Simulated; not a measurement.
## SnO2: computed property card

SnO2:
```yaml
crystal:
  lattice:
    - [4.82762, 0.00000, 0.00000]
    - [0.00000, 4.82762, 0.00000]
    - [0.00000, 0.00000, 3.23791]
  atoms:
    - { symbol: Sn, position: [0.50000, 0.50000, 0.50000] }
    - { symbol: Sn, position: [0.00000, 0.00000, 0.00000] }
    - { symbol: O, position: [0.19340, 0.80660, 0.50000] }
    - { symbol: O, position: [0.80660, 0.19340, 0.50000] }
    - { symbol: O, position: [0.69340, 0.69340, 0.00000] }
    - { symbol: O, position: [0.30660, 0.30660, 0.00000] }
```

Space group P4_2/mnm (No. 136), rutile; conventional cell a = b = 4.8276 Å, c = 3.2379 Å, α = β = γ = 90.00°.

Method: plane-wave PAW PBE. Geometry: relaxed at this level of theory. Other levels are named where they apply.

Cell and energy:

```
Property                                                      Result
-----------------------------------------------------  -------------
Volume per atom                                             12.58 Å³
Density                                                   6.63 g/cm³
Formation energy from the elements (no fitted shifts)  -1.60 eV/atom
```

Electronic structure:

```
Quantity                                                                           Value
------------------------------------------------  --------------------------------------
Band gap                                                                0.68 eV (direct)
Valence-band maximum                                                                at Γ
Conduction-band minimum                                                             at Γ
Electron effective mass                           0.16, 0.17, 0.17 mₑ (principal values)
Electron effective mass with spin–orbit coupling  0.16, 0.17, 0.17 mₑ (principal values)
Hole effective mass                                                     1.9 along z (mₑ)
Hole effective mass with spin–orbit coupling                            1.9 along z (mₑ)
Gap with spin–orbit coupling                                                     0.69 eV
```

Mechanics:

```
Item                                  Value
----------------------------------  -------
Bulk modulus (Birch–Murnaghan fit)  165 GPa
Pressure derivative B′                  5.7
```

Measured values beside these (the calculation is for a static lattice, so differences also hold thermal and zero-point effects unless the basis says static lattice):

```tsv
quantity	measured	PBE	basis and source
a (Å)	4.737	4.828	room temperature; as given in Zenji Hiroi, Progress in Solid State Chemistry (2015), arXiv:1503.02262
c (Å)	3.186	3.238	room temperature; as given in Zenji Hiroi, Progress in Solid State Chemistry (2015), arXiv:1503.02262
```

The cell was relaxed with PBE under the symmetry of its start. The references are the lowest solids computed at this level, not always the standard phases (solids in place of the gases). Scalar-relativistic: spin–orbit coupling is off unless named, which matters more the heavier the elements.

Potentials: the earlier of the program's two PAW sets.
